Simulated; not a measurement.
MgS (rock salt): measured values beside static-lattice DFT from the program (plane waves, PAW), each functional on its own relaxed cell.

Basis and source of the measured values:
- a, V, B₀: static lattice; 0 K; corrected for zero-point motion; as given in Tamar Goldzak, Xiao Wang, Hong-Zhou Ye et al., The Journal of Chemical Physics (2022), arXiv:2208.04865
- ω_TO: temperature not stated; as given in Artem Chmeruk, Maribel Núñez-Valdez, Applied Physics A (2023), arXiv:2212.11645
- ΔH_f: room temperature; 298 K; as given in Yubo Zhang, Daniil A. Kitchaev, Julia Yang et al., npj Computational Materials (2018), doi:10.1038/s41524-018-0065-z

```tsv
quantity	measured	LDA	PBE	r²SCAN
a (Å)	5.188	(withheld)	5.230	5.203
V (Å³/atom)	17.45	(withheld)	17.88	17.61
B₀ (GPa)	81.0	(withheld)	73.9	79.8
ω_TO (cm⁻¹)	240	(withheld)	224	237
ΔH_f (eV/atom)	-1.79	(withheld)	-1.44	-1.68
```

Question: Complete the blanks.

Answer: 
- a (Å), LDA: 5.129
- V (Å³/atom), LDA: 16.87
- B₀ (GPa), LDA: 83.2
- ω_TO (cm⁻¹), LDA: 252
- ΔH_f (eV/atom), LDA: -1.54

Errors where the measurement is reduced to the static lattice: a: LDA -1.1 %, PBE 0.8 %, r²SCAN 0.3 %; V: LDA -3.4 %, PBE 2.4 %, r²SCAN 0.9 %; B₀: LDA 2.7 %, PBE -8.7 %, r²SCAN -1.5 %.

Where the basis is not the static lattice, differences also hold thermal and zero-point effects, which the calculations leave out.

All cells were relaxed under the symmetry of their starts (and spin orders); stability against distortions was not tested throughout.

Potentials: the later of the program's two PAW sets.

The program is a plane-wave DFT code.

Formation energies count from the lowest solids of the elements computed at the same level, not from gases.
